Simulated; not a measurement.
**CHSi (doublet): the correlation ladder at distance Si1–C2 = 3.680 Å, cc-pVDZ**

Aim: climb from Hartree-Fock through coupled cluster and multireference methods for CHSi (doublet) at one geometry and basis, and see what each rung misses.

The runs use an electronic-structure code, Gaussian basis; cc-pVDZ, core rule «outside noble gas», up to 6 orbitals frozen.

Plan: UHF; CCSD(T) on ROHF; CCSD(T) on UHF; BCCD(T) on ROHF; CISD; CCSDT(Q) on UHF; CASSCF and MRCISD+Q, 3 electrons in 3 orbitals; CASSCF and NEVPT2, 3 electrons in 3 orbitals; CASSCF and MRCISD+Q, 9 electrons in 9 orbitals; CASSCF and NEVPT2, 9 electrons in 9 orbitals.

26 further runs of the same task are left out: 6 for a known fault of the program, 3 for a mislabelled method, 12 that didn't finish, 5 set aside as unsound or not needed.

## (1) The geometry

The geometry derives from a PBE0/def2-TZVP stationary point (not a proven minimum). One bond is set to the value named and the two fragments are kept rigid.

3 atoms, charge 0, spin multiplicity 2.

Atoms are counted from 1 here; the program's logs count them from 0.

Bond lengths: C2–H3 1.079 Å.

In the tables R marks a restricted open-shell determinant and U an unrestricted one; 'pair' is the active space of 3 electrons in 3 orbitals; 'valence' is the active space of 9 electrons in 9 orbitals; energies count from the table's Hartree-Fock row.

## (2) UHF

in.yaml reads:

```yaml
crystal:
  periodic: [false, false, false]
  atoms:
    - {symbol: Si, position_ang: [0.000000, 0.000000, 2.813141]}
    - {symbol: C, position_ang: [0.000000, 0.000000, -0.866859]}
    - {symbol: H, position_ang: [0.000000, 0.000000, -1.946282]}
basis:
  gaussian: {orbitals: cc-pVDZ}
magnetization: {spin_polarized: true, initial_magnetization: 1}
hamiltonian: {xc: hf}
output: {orbitals: {seedname: orbitals}}
```

Launch:

```
> dft run in.yaml --threads 1 --pin off --events-out ev --progress --plain --max-ram 2393MiB
```

Output:

```text
Functional definition: HF
  name "HF"
  cite "Fock, Z. Phys. 61, 126 (1930) doi:10.1007/BF01340294"
  parent pbe
  exchange = exact_x
  correlation = 0
362 factors; integrals over basis functions are off by at most 7.9e-4 eV
mean field evaluation 1: about -8877.9886 eV, gradient 3.0e1 eV
mean field evaluation 2: about -8877.9891 eV, gradient 3.0e1 eV
mean field evaluation 4: about -8896.4382 eV, gradient 1.1e1 eV
mean field evaluation 8: about -8899.8101 eV, gradient 2.6e0 eV
mean field evaluation 16: about -8900.0971 eV, gradient 1.4e0 eV
mean field evaluation 32: about -8901.2830 eV, gradient 1.1e-2 eV
mean field evaluation 64: about -8901.0894 eV, gradient 7.0e-2 eV
mean field evaluation 96: about -8901.5685 eV, gradient 5.3e-6 eV
mean field evaluation 128: about -8901.6844 eV, gradient 8.4e-2 eV
mean field evaluation 160: about -8900.9730 eV, gradient 5.9e-1 eV
mean field evaluation 192: about -8901.3131 eV, gradient 2.6e-1 eV
mean field evaluation 224: about -8899.8630 eV, gradient 6.0e-1 eV
mean field evaluation 256: about -8899.8740 eV, gradient 9.4e-5 eV
mean field -8901.74818410 eV, -327.1332119441 hartree, gradient 1.7e-6 eV, S^2 2.724049; 12 other end points of the search recorded, 0 dependent functions left out
reference -8901.74818410 eV, -327.1332119441 hartree; 11, 10 occupied and 26, 27 virtual orbitals, 362 factors
Total energy: -8901.74818410 eV, -327.1332119441 hartree
```

Wall time 2.3 s (1 thread of Arm Neoverse N1, shared host).

From the report: ⟨S²⟩ of the determinant 2.724 (pure doublet: 0.75). The determinant is far from a pure spin state, so its energy mixes those of several spin states (harmless only where they are near-degenerate, as at dissociation).

## (3) CCSD(T) on ROHF

in.yaml, as its differences from that of step 2:

```diff
@@ -8,4 +8,3 @@
   gaussian: {orbitals: cc-pVDZ}
-magnetization: {spin_polarized: true, initial_magnetization: 1}
-hamiltonian: {xc: hf}
-output: {orbitals: {seedname: orbitals}}
+magnetization: {spin_polarized: false, initial_magnetization: 1}
+correlation: {method: ccsd_t, electrons: outside_noble_gas}
```

Same command.

Output (excerpt; [...] marks lines left out):

```text
Functional definition: HF
  name "HF"
  cite "Fock, Z. Phys. 61, 126 (1930) doi:10.1007/BF01340294"
  parent pbe
[...]
362 factors; integrals over basis functions are off by at most 7.9e-4 eV
[...]
mean field -8899.76838144 eV, -327.0604555382 hartree, gradient 1.8e-6 eV, S^2 0.750000; 17 other end points of the search recorded, 0 dependent functions left out
[...]
determinant -8899.76838144 eV, -327.0604555382 hartree, with singles and doubles -8904.98353126 eV, -327.2521087591 hartree
determinant -8899.72854605 eV, -327.0589916148 hartree, with singles and doubles -8904.96617955 eV, -327.2514710956 hartree
determinant -8899.28573698 eV, -327.0427186813 hartree, with singles and doubles -8904.68732053 eV, -327.2412232156 hartree
determinant -8897.51150596 eV, -326.9775168942 hartree, with singles and doubles -8904.64963119 eV, -327.2398381580 hartree
[...]
determinant -8897.51150596 eV, -326.9775168942 hartree, with singles and doubles -8906.12516249 eV, -327.2940629330 hartree
determinant -8897.51150596 eV, -326.9775168942 hartree, with singles and doubles -8906.12515367 eV, -327.2940626090 hartree
unrestricted determinant -8901.74818410 eV, -327.1332119441 hartree, S^2 2.7240
6 core orbitals not correlated: weight in the atoms' cores, before any rotation towards them, 1.000 or more for the frozen orbitals, at most 0.000 for the correlated occupied ones
reference -8897.51150596 eV, -326.9775168942 hartree; 5, 4 occupied and 26, 27 virtual orbitals, 362 factors
second order -6.04932338 eV of doubles, -0.07112453 eV of singles
cycle   1  -8.61365868 eV  change   -2.2e-6 eV  update   2.0e-6
[...]
cycle   5  -8.61364371 eV  change    1.2e-6 eV  update   7.3e-7
perturbative correction -0.22206419 eV, -0.0081607083 hartree
WARN: these amplitudes may be one of several solutions (largest doubles amplitude 0.14, level shift 6.70 eV)
Total energy: -8906.34721386 eV, -327.3022231703 hartree
```

It took 13 s on 1 thread of Arm Neoverse N1, shared host.

From the report: correlation -8.8357 eV; T1 0.341; largest double amplitude 0.14. The report flags that the cluster equations may have other roots.

## (4) CCSD(T) on UHF

in.yaml, as its differences from that of step 3:

```diff
@@ -8,3 +8,3 @@
   gaussian: {orbitals: cc-pVDZ}
-magnetization: {spin_polarized: false, initial_magnetization: 1}
+magnetization: {spin_polarized: true, initial_magnetization: 1}
 correlation: {method: ccsd_t, electrons: outside_noble_gas}
```

Same command.

Output (excerpt; [...] marks lines left out):

```text
Functional definition: HF
  name "HF"
  cite "Fock, Z. Phys. 61, 126 (1930) doi:10.1007/BF01340294"
  parent pbe
[...]
362 factors; integrals over basis functions are off by at most 7.9e-4 eV
[...]
mean field -8901.74818410 eV, -327.1332119441 hartree, gradient 1.7e-6 eV, S^2 2.724049; 30 other end points of the search recorded, 0 dependent functions left out
determinant -8901.74818410 eV, -327.1332119441 hartree, with singles and doubles -8905.63798787 eV, -327.2761595960 hartree
determinant -8901.68463399 eV, -327.1308765206 hartree, with singles and doubles -8905.52894872 eV, -327.2721524811 hartree
determinant -8901.63483378 eV, -327.1290463968 hartree, with singles and doubles -8906.09796475 eV, -327.2930634344 hartree
determinant -8901.56848831 eV, -327.1266082457 hartree, with singles and doubles -8906.15131670 eV, -327.2950240827 hartree
[...]
determinant -8901.44070642 eV, -327.1219123477 hartree, with singles and doubles -8905.93632702 eV, -327.2871233574 hartree
determinant -8901.28316081 eV, -327.1161226533 hartree, with singles and doubles -8905.78799333 eV, -327.2816721950 hartree
determinant -8901.21770776 eV, -327.1137172980 hartree, with singles and doubles -8905.79609025 eV, -327.2819697513 hartree
determinant -8901.21168288 eV, -327.1134958879 hartree, with singles and doubles -8905.78855403 eV, -327.2816928003 hartree
6 core orbitals not correlated: weight in the atoms' cores, before any rotation towards them, 1.000 or more for the frozen orbitals, at most 0.000 for the correlated occupied ones
reference -8901.56848831 eV, -327.1266082457 hartree; 5, 4 occupied and 26, 27 virtual orbitals, 362 factors
second order -3.38495335 eV of doubles, -0.00000000 eV of singles
cycle   1  -4.58218977 eV  change    4.3e-6 eV  update   6.3e-6
perturbative correction -0.07939936 eV, -0.0029178726 hartree
Total energy: -8906.23007745 eV, -327.2979184865 hartree
```

It took 18 s on 1 thread of Arm Neoverse N1, shared host.

From the report: ⟨S²⟩ of the determinant 1.768 (pure doublet: 0.75); correlation -4.6616 eV; T1 0.011; largest double amplitude 0.10. The determinant is far from a pure spin state, so its energy mixes those of several spin states (harmless only where they are near-degenerate, as at dissociation).

## (5) BCCD(T) on ROHF

in.yaml, as its differences from that of step 4:

```diff
@@ -8,3 +8,3 @@
   gaussian: {orbitals: cc-pVDZ}
-magnetization: {spin_polarized: true, initial_magnetization: 1}
-correlation: {method: ccsd_t, electrons: outside_noble_gas}
+magnetization: {spin_polarized: false, initial_magnetization: 1}
+correlation: {method: bccd_t, electrons: outside_noble_gas}
```

Launched as before.

Output (excerpt; [...] marks lines left out):

```text
Functional definition: HF
  name "HF"
  cite "Fock, Z. Phys. 61, 126 (1930) doi:10.1007/BF01340294"
  parent pbe
[...]
362 factors; integrals over basis functions are off by at most 7.9e-4 eV
[...]
mean field -8899.76838144 eV, -327.0604555382 hartree, gradient 1.8e-6 eV, S^2 0.750000; 17 other end points of the search recorded, 0 dependent functions left out
[...]
determinant -8899.76838144 eV, -327.0604555382 hartree, with singles and doubles -8904.98353126 eV, -327.2521087591 hartree
determinant -8899.72854605 eV, -327.0589916148 hartree, with singles and doubles -8904.96617955 eV, -327.2514710956 hartree
determinant -8899.28573698 eV, -327.0427186813 hartree, with singles and doubles -8904.68732053 eV, -327.2412232156 hartree
determinant -8897.51150596 eV, -326.9775168942 hartree, with singles and doubles -8904.64963119 eV, -327.2398381580 hartree
[...]
determinant -8897.51150596 eV, -326.9775168942 hartree, with singles and doubles -8906.12516249 eV, -327.2940629330 hartree
determinant -8897.51150596 eV, -326.9775168942 hartree, with singles and doubles -8906.12515367 eV, -327.2940626090 hartree
unrestricted determinant -8901.74818410 eV, -327.1332119441 hartree, S^2 2.7240
6 core orbitals not correlated: weight in the atoms' cores, before any rotation towards them, 1.000 or more for the frozen orbitals, at most 0.000 for the correlated occupied ones
reference -8897.51150596 eV, -326.9775168942 hartree; 5, 4 occupied and 26, 27 virtual orbitals, 362 factors
second order -6.04932338 eV of doubles, -0.07112453 eV of singles
cycle   1  -9.35189888 eV  change   -7.4e-1 eV  update   1.3e-1
[...]
cycle  23  -8.63565681 eV  change    2.0e-6 eV  update   1.7e-6
perturbative correction -0.08163729 eV, -0.0030001149 hartree
WARN: these amplitudes may be one of several solutions (largest doubles amplitude 0.10, level shift 6.70 eV)
Total energy: -8906.22880006 eV, -327.2978715435 hartree
```

Wall time 15 s (1 thread of Arm Neoverse N1, shared host).

From the report: correlation -8.7173 eV; largest double amplitude 0.10. The report flags that the cluster equations may have other roots.

## (6) CISD

in.yaml, as its differences from that of step 5:

```diff
@@ -9,2 +9,2 @@
 magnetization: {spin_polarized: false, initial_magnetization: 1}
-correlation: {method: bccd_t, electrons: outside_noble_gas}
+correlation: {active_space: {ras: {orbitals: [4, 1, 26], electrons: 9, max_holes: 2, max_particles: 2}, fixed_orbitals: true}}
```

The command is unchanged.

Output (excerpt; [...] marks lines left out):

```text
Functional definition: HF
  name "HF"
  cite "Fock, Z. Phys. 61, 126 (1930) doi:10.1007/BF01340294"
  parent pbe
[...]
362 factors; integrals over basis functions are off by at most 7.9e-4 eV
[...]
mean field -8899.76838144 eV, -327.0604555382 hartree, gradient 1.8e-6 eV, S^2 0.750000; 15 other end points of the search recorded, 0 dependent functions left out
reference -8899.76838144 eV, -327.0604555382 hartree; 11, 10 occupied and 26, 27 virtual orbitals, 362 factors
state -8904.44370956 eV, -327.2322706774 hartree
Total energy: -8904.44370956 eV, -327.2322706774 hartree
```

Wall time 3.1 s (1 thread of Arm Neoverse N1, shared host).

From the report: 8,097 determinants.

(Continued in part 2 of 2.)
